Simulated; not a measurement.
With the unnamed program at the r²SCAN level (PAW), BaTiO3 in the cubic perovskite structure (Pm-3m) relaxes to a = 3.994 Å. Ba has 12 nearest neighbours from 2.82 Å (cuboctahedral); Ti has 6 nearest neighbours from 2.00 Å (octahedral). Against the elements it lies at -3.37 eV/atom, with no fitted shifts.

It is gapped at this level: 2.17 eV (indirect). The valence maximum lies at R and the conduction minimum at Γ. HSE06 on the same cell gives 3.21 eV. Gap from r²SCAN with spin–orbit coupling: 2.16 eV.

An equation-of-state fit gives a bulk modulus of 181 GPa. The relaxed-ion elastic constants in GPa are C11 = 315, C12 = 114, C44 = 133. The elastic constants imply a Debye temperature near 624 K. Perturbation theory gives ε∞ = 6.04. Born charges are Ba +2.74, Ti +7.21, O -3.32 e. The phonon dispersion is unstable, down to 228i cm⁻¹. Without the LO–TO term the highest mode at Γ lies at 473 cm⁻¹. Bader charges are Ba +1.57, Ti +2.32, O -1.30 e.

Measured, for comparison: gap (eV) 3.20 [temperature not stated; as given in Yu-ichiro Matsushita, Kazuma Nakamura, Atsushi Oshiyama, Physical Review B (2011), arXiv:1104.2769] against 2.17 (2.16 with spin–orbit coupling); HSE06 3.21; a (Å) 4.001 [high temperature; as given in Yubo Zhang, Jianwei Sun, John P. Perdew et al., Physical review. B. (2017), arXiv:1702.04817] against 3.994; B₀ (GPa) 162 [temperature not stated; as given in Yu-ichiro Matsushita, Kazuma Nakamura, Atsushi Oshiyama, Physical Review B (2011), arXiv:1104.2769] against 181. The calculation is for a static lattice.

This is a known high-temperature phase of the composition, computed here at zero pressure and temperature. The cell was relaxed with r²SCAN under the symmetry of its start. No spin polarisation was allowed. The references are the lowest solids computed at this level, not always the standard phases (solids in place of the gases). Scalar-relativistic: spin–orbit coupling is off unless named, which matters more the heavier the elements.

Potentials: the later of the program's two PAW sets.
